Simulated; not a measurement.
**The cluster Al2F2: one molecule under many settings**

Aim: run the cluster Al2F2 under a spread of inputs, and see what each costs and gives.

The runs use an electronic-structure code, Gaussian basis; the settings change from run to run.

**1. The molecule**

The structure was relaxed beforehand with r2SCAN-D4 in a triple-zeta def2 set.

4 atoms, charge 0, spin multiplicity 1.

Atoms are counted from 1 here; the program's logs count them from 0.

Bond lengths: Al1–F3 1.663 Å, Al2–F4 1.663 Å.

As a file:

```xyz
4
Al2F2
Al   -1.4624   -0.1316   -0.2996
Al    1.4640    0.1316    0.3044
F    -2.2146    1.3376   -0.0927
F     2.2130   -1.3376    0.0879
```

**2. PBE/cc-pVTZ-DK**

This run has coordinates scaled by 1.12, D4 dispersion, relativity set to none.

File in.yaml:

```yaml
crystal:
  periodic: [false, false, false]
  atoms:
    - {symbol: Al, position_ang: [-1.637832, -0.147400, -0.335549]}
    - {symbol: Al, position_ang: [1.639648, 0.147440, 0.340965]}
    - {symbol: F, position_ang: [-2.480402, 1.498073, -0.103855]}
    - {symbol: F, position_ang: [2.478586, -1.498112, 0.098440]}
basis:
  gaussian: {orbitals: cc-pVTZ-DK}
hamiltonian: {xc: {name: PBE}, dispersion: d4, pseudopotentials: {relativity: none}}
scf: {omitted_lower_state_checks: [starts]}
output: {forces: true}
```

Started as:

```
$ dft run in.yaml --threads 4 --pin off --events-out ev --progress --plain --max-ram 3916MiB
```

The program printed:

```text
Functional definition: PBE
  name "PBE"
  cite "Perdew, Burke & Ernzerhof, Phys. Rev. Lett. 77, 3865 (1996) doi:10.1103/PhysRevLett.77.3865"
  parent pbe
  parameter kappa = 0.804
  parameter beta = 0.06672455060314922
  exchange = pbe_x(kappa = kappa, mu = beta*pi^2/3)
  correlation = pbe_c(beta = beta)
these checks for a lower state are left out or cut short: starts
832 factors; their error is unknown
mean field evaluation 1: about -18609.3872 eV, gradient 6.2e1 eV
mean field evaluation 2: about -18383.1043 eV, gradient 3.2e2 eV
mean field evaluation 4: about -18615.1623 eV, gradient 8.9e0 eV
mean field evaluation 8: about -18615.3715 eV, gradient 2.0e-1 eV
mean field evaluation 16: about -18615.3414 eV, gradient 8.4e-5 eV
mean field -18615.34135387 eV, -684.1011768231 hartree, gradient 1.5e-5 eV, S^2 0.000000; 0 other end points of the search recorded, 0 dependent functions left out
the calculation of the forces begins
reference -18615.34139499 eV, -684.1011783343 hartree; 22, 22 occupied and 106, 106 virtual orbitals, 832 factors
WARN: the results are in doubt because the basis set is contracted for relativity, which is off
Total energy: -18615.44418765 eV, -684.1049558950 hartree
Atom 0 at    -1.637832    -0.147400    -0.335549 Å, force    -0.982863     2.252645     0.348774 eV/Å
Atom 1 at     1.639648     0.147440     0.340965 Å, force     0.976882    -2.251275    -0.363369 eV/Å
Atom 2 at    -2.480402     1.498073    -0.103855 Å, force     1.152371    -2.241750    -0.314824 eV/Å
Atom 3 at     2.478586    -1.498112     0.098440 Å, force    -1.146390     2.240379     0.329418 eV/Å
Dipole moment:     0.000649    -0.000334     0.002662 e Å
In doubt: the basis set is contracted for relativity, which is off
Checks for a lower state left out: starts
```

It took 0.8 s on 4 threads of Arm Neoverse V1, shared host.

Largest force 2.540 eV/Å, dipole 0.01 D. The log holds a warning on this run.

**3. PBE0/def2-TZVPP**

This run has multiplicity 3, restricted open-shell orbitals, relativity set to scalar.

File in.yaml:

```yaml
crystal:
  periodic: [false, false, false]
  atoms:
    - {symbol: Al, position_ang: [-1.462350, -0.131607, -0.299597]}
    - {symbol: Al, position_ang: [1.463972, 0.131642, 0.304433]}
    - {symbol: F, position_ang: [-2.214645, 1.337565, -0.092728]}
    - {symbol: F, position_ang: [2.213023, -1.337600, 0.087893]}
basis:
  gaussian: {orbitals: def2-TZVPP}
magnetization: {spin_polarized: false, initial_magnetization: 2}
hamiltonian: {xc: {name: PBE0}, pseudopotentials: {relativity: scalar}}
output: {forces: true}
```

Launched as before.

The program printed, cut to the lines that bear on the results:

```text
Functional definition: PBE0
  name "PBE0"
  cite "Adamo & Barone, J. Chem. Phys. 110, 6158 (1999) doi:10.1063/1.478522"
  cite "Perdew, Burke & Ernzerhof, Phys. Rev. Lett. 77, 3865 (1996) doi:10.1103/PhysRevLett.77.3865"
  parent pbe
[...]
912 factors; their error is unknown
[...]
mean field -18646.33693794 eV, -685.2402435283 hartree, gradient 9.9e-6 eV, S^2 2.000000; 4 other end points of the search recorded, 0 dependent functions left out
[...]
reference -18646.33697004 eV, -685.2402447078 hartree; 23, 21 occupied and 123, 125 virtual orbitals, 912 factors
Total energy: -18646.33697004 eV, -685.2402447078 hartree
Relativity: scalar
Atom 0 at    -1.462350    -0.131607    -0.299597 Å, force     0.926212     0.214342     0.222691 eV/Å
Atom 1 at     1.463972     0.131642     0.304433 Å, force    -0.930251    -0.210570    -0.222034 eV/Å
Atom 2 at    -2.214645     1.337565    -0.092728 Å, force     0.001776    -0.086965    -0.020666 eV/Å
Atom 3 at     2.213023    -1.337600     0.087893 Å, force     0.002263     0.083193     0.020010 eV/Å
Dipole moment:     0.001148     0.000348     0.001555 e Å
```

Wall time 4.3 s (4 threads of Arm Neoverse V1, shared host).

Largest force 0.979 eV/Å, dipole 0.01 D.

**4. r2SCAN0/cc-pVTZ**

Set apart from the defaults: atoms shaken by 0.08 Å, D4 dispersion, the search for lower states set to light.

File in.yaml:

```yaml
crystal:
  periodic: [false, false, false]
  atoms:
    - {symbol: Al, position_ang: [-1.381138, -0.022813, -0.208493]}
    - {symbol: Al, position_ang: [1.459956, 0.117859, 0.268461]}
    - {symbol: F, position_ang: [-2.215392, 1.362916, -0.230758]}
    - {symbol: F, position_ang: [2.240312, -1.307004, 0.072229]}
basis:
  gaussian: {orbitals: cc-pVTZ}
hamiltonian: {xc: {name: r2SCAN0}, dispersion: d4}
scf: {lower_state_search: light}
```

The command is unchanged.

The program printed, cut to the lines that bear on the results:

```text
Functional definition: r2SCAN0
  name "r2SCAN0"
  cite "Bursch, Neugebauer, Ehlert & Grimme, J. Chem. Phys. 156, 134105 (2022) doi:10.1063/5.0086040"
  cite "Furness, Kaplan, Ning, Perdew & Sun, J. Phys. Chem. Lett. 11, 8208 (2020) doi:10.1021/acs.jpclett.0c02405"
  cite "Furness, Kaplan, Ning, Perdew & Sun, J. Phys. Chem. Lett. 11, 9248 (2020) doi:10.1021/acs.jpclett.0c03077"
  parent r2scan
[...]
862 factors; their error is unknown
[...]
mean field -18628.35349281 eV, -684.5793641093 hartree, gradient 1.7e-5 eV, S^2 0.000000; 0 other end points of the search recorded, 0 dependent functions left out
reference -18628.35350249 eV, -684.5793644652 hartree; 22, 22 occupied and 106, 106 virtual orbitals, 862 factors
Total energy: -18628.37813216 eV, -684.5802695888 hartree
```

It took 1.9 s on 4 threads of Arm Neoverse V1, shared host.

**5. B3LYP/def2-TZVPP**

Options: charge -1, multiplicity 2, finite nuclei, D3(BJ) dispersion, the search for lower states set to off.

File in.yaml:

```yaml
crystal:
  periodic: [false, false, false]
  atoms:
    - {symbol: Al, position_ang: [-1.462350, -0.131607, -0.299597]}
    - {symbol: Al, position_ang: [1.463972, 0.131642, 0.304433]}
    - {symbol: F, position_ang: [-2.214645, 1.337565, -0.092728]}
    - {symbol: F, position_ang: [2.213023, -1.337600, 0.087893]}
basis:
  gaussian: {orbitals: def2-TZVPP, nuclear_model: gaussian}
total_charge: -1
magnetization: {spin_polarized: true, initial_magnetization: 1}
hamiltonian: {xc: {name: B3LYP}, dispersion: d3bj}
scf: {lower_state_search: off}
output: {forces: true}
```

Launched as before.

The program printed, cut to the lines that bear on the results:

```text
Functional definition: B3LYP
  name "B3LYP"
  cite "Stephens, Devlin, Chabalowski & Frisch, J. Phys. Chem. 98, 11623 (1994) doi:10.1021/j100096a001"
  cite "Becke, Phys. Rev. A 38, 3098 (1988) doi:10.1103/PhysRevA.38.3098"
  cite "Lee, Yang & Parr, Phys. Rev. B 37, 785 (1988) doi:10.1103/PhysRevB.37.785"
  cite "Vosko, Wilk & Nusair, Can. J. Phys. 58, 1200 (1980) doi:10.1139/p80-159"
[...]
898 factors; their error is unknown
[...]
mean field -18635.63317996 eV, -684.8468876776 hartree, gradient 7.7e-6 eV, S^2 0.755613; 0 other end points of the search recorded, 0 dependent functions left out
[...]
reference -18635.63338407 eV, -684.8468951785 hartree; 23, 22 occupied and 123, 124 virtual orbitals, 898 factors
Total energy: -18635.79008194 eV, -684.8526537189 hartree
Atom 0 at    -1.462350    -0.131607    -0.299597 Å, force     0.748583    -0.795612    -0.019571 eV/Å
Atom 1 at     1.463972     0.131642     0.304433 Å, force    -0.759716     0.786550     0.078828 eV/Å
Atom 2 at    -2.214645     1.337565    -0.092728 Å, force    -0.571549     0.920894     0.082262 eV/Å
Atom 3 at     2.213023    -1.337600     0.087893 Å, force     0.582683    -0.911833    -0.141519 eV/Å
Dipole moment:     0.010397     0.013380    -0.058186 e Å
Checks for a lower state left out: stability, starts, cluster_reference, orbital_swaps, neighbouring_geometries, increment
```

Wall time 2.7 s (4 threads of Arm Neoverse V1, shared host).

Largest force 1.096 eV/Å, ⟨S²⟩ 0.756.

**6. All runs side by side**

```csv
level,charge,multiplicity,geometry,functions,energy (eV),time
PBE/cc-pVTZ-DK,0,1,scaled,128,-18615.444,0.8 s
PBE0/def2-TZVPP,0,3,relaxed,146,-18646.337,4.3 s
r2SCAN0/cc-pVTZ,0,1,shaken,128,-18628.378,1.9 s
B3LYP/def2-TZVPP,-1,2,relaxed,146,-18635.790,2.7 s
```

**7. Results**

```
quantity                   value
    runs                       4
quickest   PBE/cc-pVTZ-DK, 0.8 s
 slowest  PBE0/def2-TZVPP, 4.3 s
```

The runs differ in state or geometry as well as level, so their energies can't be set against each other. Run time spans a factor of 5, from PBE/cc-pVTZ-DK to PBE0/def2-TZVPP. The jobs differ in tasks and options as well as level.
